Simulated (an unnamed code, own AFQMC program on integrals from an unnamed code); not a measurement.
**AlSiH (singlet): quantum Monte Carlo beside coupled cluster at distance Si1–Al2 = 5.791 Å, 6-31G**

Aim: compute AlSiH (singlet) with auxiliary-field quantum Monte Carlo on the same integrals as coupled cluster, and set the energies side by side.

The runs use the unnamed code, Gaussian basis, and an in-house AFQMC program on its integrals; all values are calculated; 6-31G, frozen cores.

Plan: Full CI; PBE (unrestricted); CCSD(T) on RHF; Full CI in the symmetry of the determinant; r2SCAN (unrestricted); Full CI; PBE0 (unrestricted); B3LYP (unrestricted); CCSDT(Q) on RHF; CCSDTQ on RHF; wB97M-V (unrestricted); B2PLYP (unrestricted); Phaseless AFQMC, CISD trial on RHF; Phaseless AFQMC, single-determinant trial on RHF; Free-projection AFQMC, CISD trial on RHF; UHF; CCSD(T) on UHF; Full CI; Full CI (triplet); CCSDT(Q) on UHF; CCSDTQ on UHF; Phaseless AFQMC, CISD trial on UHF; Phaseless AFQMC, single-determinant trial on UHF; Free-projection AFQMC, CISD trial on UHF; Free-projection AFQMC, single-determinant trial on UHF.

12 further runs of the same task are left out: 1 for a known fault of the program, 11 that didn't finish.

### Step 1. The system

The geometry derives from a PBE0/def2-TZVP stationary point (not a proven minimum). One bond is set to the value named and the two fragments are kept rigid.

3 atoms, charge 0, spin multiplicity 1.

Atoms are counted from 1 here; the program's logs count them from 0.

Bond lengths: Si1–H3 1.545 Å.

### Step 2. Full CI

Input file in.yaml:

```yaml
crystal:
  periodic: [false, false, false]
  atoms:
    - {symbol: Si, position_ang: [0.000000, -0.565625, 2.019813]}
    - {symbol: Al, position_ang: [0.000000, -0.389772, -3.768516]}
    - {symbol: H, position_ang: [0.000000, 0.955398, 1.748702]}
basis:
  gaussian: {orbitals: 6-31G}
correlation: {method: fci, electrons: outside_noble_gas}
```

Started as:

```
$ dft run in.yaml --threads 1 --pin off --events-out ev --progress --plain --max-ram 24576MiB --backend cuda --devices 0, --max-vram 18GiB
```

Output, cut to the lines that bear on the results:

```text
Functional definition: HF
  name "HF"
  cite "Fock, Z. Phys. 61, 126 (1930) doi:10.1007/BF01340294"
  parent pbe
[...]
536 factors; integrals over basis functions are off by at most 1.3e-7 eV
[...]
mean field -14453.72509689 eV, -531.1646002238 hartree, gradient 2.6e-6 eV, S^2 0.000000; 10 other end points of the search recorded, 0 dependent functions left out; unrestricted orbitals would lower it
[...]
unrestricted determinant -14455.98126935 eV, -531.2475130325 hartree, S^2 1.0036
10 core orbitals not correlated: weight in the atoms' cores, before any rotation towards them, 1.000 or more for the frozen orbitals, at most 0.000 for the correlated occupied ones
reference -14453.72509689 eV, -531.1646002238 hartree; 4, 4 occupied and 14, 14 virtual orbitals, 536 factors
state -14458.02334064 eV, -531.3225577682 hartree
Total energy: -14458.02334064 eV, -531.3225577682 hartree
```

Wall time 23 s (1 × NVIDIA H100 80GB HBM3 with 1 thread of AMD EPYC 7R13 (Zen 3), shared host); peak host memory 1.5 GiB.

From the report: 4,681,152 determinants, symmetry A''.

### Step 3. PBE (unrestricted)

Changes to in.yaml since step 2:

```diff
@@ -8,2 +8,4 @@
   gaussian: {orbitals: 6-31G}
-correlation: {method: fci, electrons: outside_noble_gas}
+magnetization: {spin_polarized: true, initial_magnetization: 0}
+hamiltonian: {xc: {name: PBE}}
+output: {orbitals: {seedname: orbitals}}
```

Started as:

```
$ dft run in.yaml --threads 1 --pin off --events-out ev --progress --plain --max-ram 8192MiB --backend cpu
```

Output, cut to the lines that bear on the results:

```text
Functional definition: PBE
  name "PBE"
  cite "Perdew, Burke & Ernzerhof, Phys. Rev. Lett. 77, 3865 (1996) doi:10.1103/PhysRevLett.77.3865"
  parent pbe
[...]
310 factors; integrals over basis functions are off by at most 2.7e-4 eV
[...]
mean field -14476.76151649 eV, -532.0111730295 hartree, gradient 3.4e-6 eV, S^2 1.000597; 17 other end points of the search recorded, 0 dependent functions left out
reference -14476.76155734 eV, -532.0111745309 hartree; 14, 14 occupied and 14, 14 virtual orbitals, 310 factors
Total energy: -14476.76155734 eV, -532.0111745309 hartree
```

Run time: 15 s. Hardware: 1 thread of AMD EPYC 7R13 (Zen 3), shared host; peak memory 1.5 GiB.

From the report: ⟨S²⟩ of the determinant 1.001 (pure singlet: 0.00). The determinant is far from a pure spin state, so its energy mixes those of several spin states (harmless only where they are near-degenerate, as at dissociation).

### Step 4. CCSD(T) on RHF

Changes to in.yaml since step 3:

```diff
@@ -8,4 +8,3 @@
   gaussian: {orbitals: 6-31G}
-magnetization: {spin_polarized: true, initial_magnetization: 0}
-hamiltonian: {xc: {name: PBE}}
-output: {orbitals: {seedname: orbitals}}
+magnetization: {spin_polarized: false}
+correlation: {method: ccsd_t, electrons: outside_noble_gas, hamiltonian_folder: ham}
```

Started as:

```
$ dft run in.yaml --threads 1 --pin off --events-out ev --progress --plain --max-ram 24576MiB --backend cuda --devices 0, --max-vram 18GiB
```

Output, cut to the lines that bear on the results:

```text
Functional definition: HF
  name "HF"
  cite "Fock, Z. Phys. 61, 126 (1930) doi:10.1007/BF01340294"
  parent pbe
[...]
310 factors; integrals over basis functions are off by at most 2.7e-4 eV
[...]
mean field -14453.72514367 eV, -531.1646019432 hartree, gradient 8.5e-6 eV, S^2 0.000000; 13 other end points of the search recorded, 0 dependent functions left out; unrestricted orbitals would lower it
[...]
reference -14453.72514367 eV, -531.1646019432 hartree; 4, 4 occupied and 14, 14 virtual orbitals, 310 factors
second order -2.62699429 eV of doubles, -0.00000000 eV of singles
cycle   1  -2.62304719 eV  change   -8.5e-1 eV  update   1.6e-1
[...]
cycle  28  -4.14863587 eV  change    3.1e-6 eV  update   1.5e-6
perturbative correction -0.18976305 eV, -0.0069736634 hartree
WARN: these amplitudes may be one of several solutions (largest doubles amplitude 0.80, level shift 4.10 eV)
Total energy: -14458.06354259 eV, -531.3240351627 hartree
```

Wall time 22 s (1 × NVIDIA H100 80GB HBM3 with 1 thread of AMD EPYC 7R13 (Zen 3), shared host); peak host memory 1.5 GiB.

From the report: correlation -4.3384 eV; T1 0.079; largest double amplitude 0.80. The report flags that the cluster equations may have other roots.

This run also writes the integrals to the folder ham.

### Step 5. Full CI in the symmetry of the determinant

Input file in.yaml:

```yaml
crystal:
  periodic: [false, false, false]
  atoms:
    - {symbol: Si, position_ang: [0.000000, -0.565625, 2.019813]}
    - {symbol: Al, position_ang: [0.000000, -0.389772, -3.768516]}
    - {symbol: H, position_ang: [0.000000, 0.955398, 1.748702]}
basis:
  gaussian: {orbitals: 6-31G, occupation: {up: {"A'": 12, "A''": 2}, down: {"A'": 12, "A''": 2}}}
correlation: {method: fci, electrons: outside_noble_gas}
```

The command is unchanged.

Output, cut to the lines that bear on the results:

```text
Functional definition: HF
  name "HF"
  cite "Fock, Z. Phys. 61, 126 (1930) doi:10.1007/BF01340294"
  parent pbe
[...]
the irreps are read with x along [0.000, 1.000, 0.000], y along [0.000, 0.000, 1.000] and z along [1.000, 0.000, 0.000] of the geometry given
536 factors; integrals over basis functions are off by at most 1.3e-7 eV
[...]
unrestricted determinant -14455.98126935 eV, -531.2475130326 hartree, S^2 1.0036
10 core orbitals not correlated: weight in the atoms' cores, before any rotation towards them, 1.000 or more for the frozen orbitals, at most 0.000 for the correlated occupied ones
reference -14453.72509689 eV, -531.1646002238 hartree; 4, 4 occupied and 14, 14 virtual orbitals, 536 factors
state -14458.01671306 eV, -531.3223142093 hartree
Total energy: -14458.01671306 eV, -531.3223142093 hartree
```

Run time: 16 s. Hardware: 1 × NVIDIA H100 80GB HBM3 with 1 thread of AMD EPYC 7R13 (Zen 3), shared host; peak host memory 1.5 GiB.

From the report: 4,682,448 determinants, symmetry A'.

### Step 6. r2SCAN (unrestricted)

Input file in.yaml:

```yaml
crystal:
  periodic: [false, false, false]
  atoms:
    - {symbol: Si, position_ang: [0.000000, -0.565625, 2.019813]}
    - {symbol: Al, position_ang: [0.000000, -0.389772, -3.768516]}
    - {symbol: H, position_ang: [0.000000, 0.955398, 1.748702]}
basis:
  gaussian: {orbitals: 6-31G}
magnetization: {spin_polarized: true, initial_magnetization: 0}
hamiltonian: {xc: {name: r2SCAN}}
```

Started as:

```
$ dft run in.yaml --threads 1 --pin off --events-out ev --progress --plain --max-ram 8192MiB --backend cpu
```

Output, cut to the lines that bear on the results:

```text
Functional definition: r2SCAN
  name "r2SCAN"
  cite "Furness, Kaplan, Ning, Perdew & Sun, J. Phys. Chem. Lett. 11, 8208 (2020) doi:10.1021/acs.jpclett.0c02405"
  cite "Furness, Kaplan, Ning, Perdew & Sun, J. Phys. Chem. Lett. 11, 9248 (2020) doi:10.1021/acs.jpclett.0c03077"
  parent r2scan
[...]
310 factors; integrals over basis functions are off by at most 2.7e-4 eV
[...]
mean field -14482.79905347 eV, -532.2330484213 hartree, gradient 7.4e-6 eV, S^2 1.001513; 15 other end points of the search recorded, 0 dependent functions left out
reference -14482.79907075 eV, -532.2330490564 hartree; 14, 14 occupied and 14, 14 virtual orbitals, 310 factors
Total energy: -14482.79907075 eV, -532.2330490564 hartree
```

Run time: 35 s. Hardware: 1 thread of AMD EPYC 7R13 (Zen 3), shared host; peak memory 1.5 GiB.

From the report: ⟨S²⟩ of the determinant 1.002 (pure singlet: 0.00). The determinant is far from a pure spin state, so its energy mixes those of several spin states (harmless only where they are near-degenerate, as at dissociation).

### Step 7. Full CI

Input file in.yaml:

```yaml
hamiltonian:
  integrals:
    folder: ../ham
correlation: {method: fci}
```

Started as:

```
$ dft run in.yaml --threads 1 --pin off --events-out ev --progress --plain --max-ram 24576MiB --backend cuda --devices 0, --max-vram 18GiB
```

Output:

```text
Functional definition: HF
  name "HF"
  cite "Fock, Z. Phys. 61, 126 (1930) doi:10.1007/BF01340294"
  parent pbe
  exchange = exact_x
  correlation = 0
reference -14453.72514367 eV, -531.1646019432 hartree; 4, 4 occupied and 14, 14 virtual orbitals, 310 factors
state -14458.02333104 eV, -531.3225574156 hartree
Total energy: -14458.02333104 eV, -531.3225574156 hartree
```

It took 23 s on 1 × NVIDIA H100 80GB HBM3 with 1 thread of AMD EPYC 7R13 (Zen 3), shared host; peak host memory 1.5 GiB.

From the report: 4,681,152 determinants.

### Step 8. PBE0 (unrestricted)

Input file in.yaml:

```yaml
crystal:
  periodic: [false, false, false]
  atoms:
    - {symbol: Si, position_ang: [0.000000, -0.565625, 2.019813]}
    - {symbol: Al, position_ang: [0.000000, -0.389772, -3.768516]}
    - {symbol: H, position_ang: [0.000000, 0.955398, 1.748702]}
basis:
  gaussian: {orbitals: 6-31G}
magnetization: {spin_polarized: true, initial_magnetization: 0}
hamiltonian: {xc: {name: PBE0}}
output: {orbitals: {seedname: orbitals}}
```

Started as:

```
$ dft run in.yaml --threads 1 --pin off --events-out ev --progress --plain --max-ram 8192MiB --backend cpu
```

Output, cut to the lines that bear on the results:

```text
Functional definition: PBE0
  name "PBE0"
  cite "Adamo & Barone, J. Chem. Phys. 110, 6158 (1999) doi:10.1063/1.478522"
  cite "Perdew, Burke & Ernzerhof, Phys. Rev. Lett. 77, 3865 (1996) doi:10.1103/PhysRevLett.77.3865"
  parent pbe
[...]
310 factors; integrals over basis functions are off by at most 2.7e-4 eV
[...]
mean field -14478.06162569 eV, -532.0589511616 hartree, gradient 7.9e-6 eV, S^2 1.001102; 14 other end points of the search recorded, 0 dependent functions left out
reference -14478.06165627 eV, -532.0589522851 hartree; 14, 14 occupied and 14, 14 virtual orbitals, 310 factors
Total energy: -14478.06165627 eV, -532.0589522851 hartree
```

Run time: 15 s. Hardware: 1 thread of AMD EPYC 7R13 (Zen 3), shared host; peak memory 1.5 GiB.

From the report: ⟨S²⟩ of the determinant 1.001 (pure singlet: 0.00). The determinant is far from a pure spin state, so its energy mixes those of several spin states (harmless only where they are near-degenerate, as at dissociation).

### Step 9. B3LYP (unrestricted)

Changes to in.yaml since step 8:

```diff
@@ -9,3 +9,2 @@
 magnetization: {spin_polarized: true, initial_magnetization: 0}
-hamiltonian: {xc: {name: PBE0}}
-output: {orbitals: {seedname: orbitals}}
+hamiltonian: {xc: {name: B3LYP}}
```

The command is unchanged.

Output, cut to the lines that bear on the results:

```text
Functional definition: B3LYP
  name "B3LYP"
  cite "Stephens, Devlin, Chabalowski & Frisch, J. Phys. Chem. 98, 11623 (1994) doi:10.1021/j100096a001"
  cite "Becke, Phys. Rev. A 38, 3098 (1988) doi:10.1103/PhysRevA.38.3098"
  cite "Lee, Yang & Parr, Phys. Rev. B 37, 785 (1988) doi:10.1103/PhysRevB.37.785"
  cite "Vosko, Wilk & Nusair, Can. J. Phys. 58, 1200 (1980) doi:10.1139/p80-159"
[...]
310 factors; integrals over basis functions are off by at most 2.7e-4 eV
[...]
mean field -14485.84252683 eV, -532.3448940041 hartree, gradient 4.2e-6 eV, S^2 1.000737; 17 other end points of the search recorded, 0 dependent functions left out
reference -14485.84277092 eV, -532.3449029743 hartree; 14, 14 occupied and 14, 14 virtual orbitals, 310 factors
Total energy: -14485.84277092 eV, -532.3449029743 hartree
```

Run time: 16 s. Hardware: 1 thread of AMD EPYC 7R13 (Zen 3), shared host; peak memory 1.5 GiB.

From the report: ⟨S²⟩ of the determinant 1.001 (pure singlet: 0.00). The determinant is far from a pure spin state, so its energy mixes those of several spin states (harmless only where they are near-degenerate, as at dissociation).

### Step 10. CCSDT(Q) on RHF

Changes to in.yaml since step 9:

```diff
@@ -8,3 +8,3 @@
   gaussian: {orbitals: 6-31G}
-magnetization: {spin_polarized: true, initial_magnetization: 0}
-hamiltonian: {xc: {name: B3LYP}}
+magnetization: {spin_polarized: false}
+correlation: {method: ccsdt_q, electrons: outside_noble_gas}
```

Started as:

```
$ dft run in.yaml --threads 1 --pin off --events-out ev --progress --plain --max-ram 24576MiB --backend cuda --devices 0, --max-vram 18GiB
```

Output, cut to the lines that bear on the results:

```text
Functional definition: HF
  name "HF"
  cite "Fock, Z. Phys. 61, 126 (1930) doi:10.1007/BF01340294"
  parent pbe
[...]
536 factors; integrals over basis functions are off by at most 1.3e-7 eV
[...]
mean field -14453.72509689 eV, -531.1646002238 hartree, gradient 2.6e-6 eV, S^2 0.000000; 13 other end points of the search recorded, 0 dependent functions left out; unrestricted orbitals would lower it
[...]
reference -14453.72509689 eV, -531.1646002238 hartree; 4, 4 occupied and 14, 14 virtual orbitals, 536 factors
second order -2.62710533 eV of doubles, -0.00000000 eV of singles
cycle   1  -2.62306860 eV  change   -8.5e-1 eV  update   1.6e-1
[...]
cycle  54  -4.28278890 eV  change   -1.4e-7 eV  update   4.4e-7
perturbative correction -0.00608422 eV, -0.0002235910 hartree
WARN: these amplitudes may be one of several solutions (largest doubles amplitude 0.86, level shift 4.10 eV)
Total energy: -14458.01397001 eV, -531.3222134040 hartree
```

Wall time 31 s (1 × NVIDIA H100 80GB HBM3 with 1 thread of AMD EPYC 7R13 (Zen 3), shared host); peak host memory 1.5 GiB.

From the report: correlation -4.2889 eV; T1 0.098; largest double amplitude 0.86. The report flags that the cluster equations may have other roots.

### Step 11. CCSDTQ on RHF

Changes to in.yaml since step 10:

```diff
@@ -9,2 +9,2 @@
 magnetization: {spin_polarized: false}
-correlation: {method: ccsdt_q, electrons: outside_noble_gas}
+correlation: {method: ccsdtq, electrons: outside_noble_gas}
```

Same command.

Output, cut to the lines that bear on the results:

```text
Functional definition: HF
  name "HF"
  cite "Fock, Z. Phys. 61, 126 (1930) doi:10.1007/BF01340294"
  parent pbe
[...]
536 factors; integrals over basis functions are off by at most 1.3e-7 eV
[...]
mean field -14453.72509689 eV, -531.1646002238 hartree, gradient 2.6e-6 eV, S^2 0.000000; 13 other end points of the search recorded, 0 dependent functions left out; unrestricted orbitals would lower it
[...]
reference -14453.72509689 eV, -531.1646002238 hartree; 4, 4 occupied and 14, 14 virtual orbitals, 536 factors
second order -2.62710533 eV of doubles, -0.00000000 eV of singles
cycle   1  -2.62306820 eV  change   -8.5e-1 eV  update   1.6e-1
[...]
cycle  79  -4.29129853 eV  change    2.0e-8 eV  update   5.0e-8
WARN: these amplitudes may be one of several solutions (largest doubles amplitude 0.85, level shift 4.10 eV)
Total energy: -14458.01639542 eV, -531.3223025362 hartree
```

It took 34 s on 1 × NVIDIA H100 80GB HBM3 with 1 thread of AMD EPYC 7R13 (Zen 3), shared host; peak host memory 1.5 GiB.

From the report: correlation -4.2913 eV; T1 0.091; largest double amplitude 0.85. The report flags that the cluster equations may have other roots.

### Step 12. wB97M-V (unrestricted)

Changes to in.yaml since step 11:

```diff
@@ -8,3 +8,4 @@
   gaussian: {orbitals: 6-31G}
-magnetization: {spin_polarized: false}
-correlation: {method: ccsdtq, electrons: outside_noble_gas}
+magnetization: {spin_polarized: true, initial_magnetization: 0}
+hamiltonian: {xc: {name: wB97M-V}}
+output: {orbitals: {seedname: orbitals}}
```

Started as:

```
$ dft run in.yaml --threads 1 --pin off --events-out ev --progress --plain --max-ram 8192MiB --backend cpu
```

Output, cut to the lines that bear on the results:

```text
Functional definition: wB97M-V
  name "wB97M-V"
  cite "Mardirossian & Head-Gordon, J. Chem. Phys. 144, 214110 (2016) doi:10.1063/1.4952647"
  cite "Becke, J. Chem. Phys. 107, 8554 (1997) doi:10.1063/1.475007"
  cite "Vydrov & Van Voorhis, J. Chem. Phys. 133, 244103 (2010) doi:10.1063/1.3521275"
  # Of w^i u^j: cxij and so on, Table III.
[...]
  gx(w, u) = 1 - cx + cx01*u + cx10*w
[...]
310 factors; integrals over basis functions are off by at most 2.7e-4 eV
146 factors; integrals over basis functions are off by at most 4.9e-6 eV
[...]
mean field -14483.56146255 eV, -532.2610664381 hartree, gradient 1.8e-6 eV, S^2 1.000678; 8 other end points of the search recorded, 0 dependent functions left out
reference -14483.56150490 eV, -532.2610679945 hartree; 14, 14 occupied and 14, 14 virtual orbitals, 310 factors
Total energy: -14483.56150490 eV, -532.2610679945 hartree
```

Wall time 53 s (1 thread of AMD EPYC 7R13 (Zen 3), shared host); peak memory 1.5 GiB.

From the report: ⟨S²⟩ of the determinant 1.001 (pure singlet: 0.00). The determinant is far from a pure spin state, so its energy mixes those of several spin states (harmless only where they are near-degenerate, as at dissociation).

### Step 13. B2PLYP (unrestricted)

Changes to in.yaml since step 12:

```diff
@@ -9,3 +9,3 @@
 magnetization: {spin_polarized: true, initial_magnetization: 0}
-hamiltonian: {xc: {name: wB97M-V}}
-output: {orbitals: {seedname: orbitals}}
+hamiltonian: {xc: {name: B2PLYP}}
+correlation: {electrons: outside_noble_gas}
```

The command is unchanged.

Output, cut to the lines that bear on the results:

```text
Functional definition: B2PLYP
  name "B2PLYP"
  cite "Grimme, J. Chem. Phys. 124, 034108 (2006) doi:10.1063/1.2148954"
  cite "Becke, Phys. Rev. A 38, 3098 (1988) doi:10.1103/PhysRevA.38.3098"
  cite "Lee, Yang & Parr, Phys. Rev. B 37, 785 (1988) doi:10.1103/PhysRevB.37.785"
[...]
310 factors; integrals over basis functions are off by at most 2.7e-4 eV
[...]
mean field -14476.98994413 eV, -532.0195675905 hartree, gradient 2.7e-6 eV, S^2 1.001478; 11 other end points of the search recorded, 0 dependent functions left out
10 core orbitals not correlated: weight in the atoms' cores, before any rotation towards them, 1.000 or more for the frozen orbitals, at most 0.000 for the correlated occupied ones
reference -14476.99009759 eV, -532.0195732300 hartree; 4, 4 occupied and 14, 14 virtual orbitals, 310 factors
second order -1.69814685 eV of doubles, -0.00000000 eV of singles
Total energy: -14477.44859724 eV, -532.0364227813 hartree
```

It took 11 s on 1 thread of AMD EPYC 7R13 (Zen 3), shared host; peak memory 1.5 GiB.

From the report: ⟨S²⟩ of the determinant 1.001 (pure singlet: 0.00). The determinant is far from a pure spin state, so its energy mixes those of several spin states (harmless only where they are near-degenerate, as at dissociation).

(Part 1 of 3 ends here.)
